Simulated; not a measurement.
1T (CdI2-type) ZrS2, treated with PBE0 (PAW).

Settings: plane-wave cutoff 500 eV, 6×6×4 k mesh (along the axes of the cell as run), gaussian smearing 0.02 eV, scalar-relativistic PAW data made under PBE.

Cell (relaxed with r²SCAN):

```cif
data_S2Zr
_chemical_formula_sum 'Zr1 S2'
_space_group_name_H-M_alt 'P-3m1'
_space_group_IT_number 164
_space_group_name_Hall '-P 3 2"'
_cell_length_a 3.69100
_cell_length_b 3.69100
_cell_length_c 6.09633
_cell_angle_alpha 90.000
_cell_angle_beta 90.000
_cell_angle_gamma 120.000
loop_
_atom_site_label
_atom_site_type_symbol
_atom_site_symmetry_multiplicity
_atom_site_Wyckoff_symbol
_atom_site_fract_x
_atom_site_fract_y
_atom_site_fract_z
_atom_site_occupancy
Zr1 Zr 1 a 0.00000 0.00000 0.00000 1
S1 S 2 d 0.33333 0.66667 0.23567 1
```

Estimate the band gap that the calculation returns.


- band gap: 2.61 eV (on the SCF k mesh)

Measured, for comparison: band gap 1.7 eV (temperature not stated, no zero-point or thermal correction, fundamental, indirect, our sources range from 1.68 to 1.78; as tabulated in Rybak et al. (2022), arXiv:2210.12074).

Note: the cell comes from a level without a dispersion term, which matters for the spacing of layers, chains or molecules; cell and atoms aren't relaxed at this level (largest force component 0.15 eV/Å, pressure -0.8 GPa); the cell has widely spaced layers and the level no dispersion term, so their spacing and the moduli can rest on weak binding.

Spin–orbit coupling is not included.

The computed numbers hold no vibrational or temperature effects.
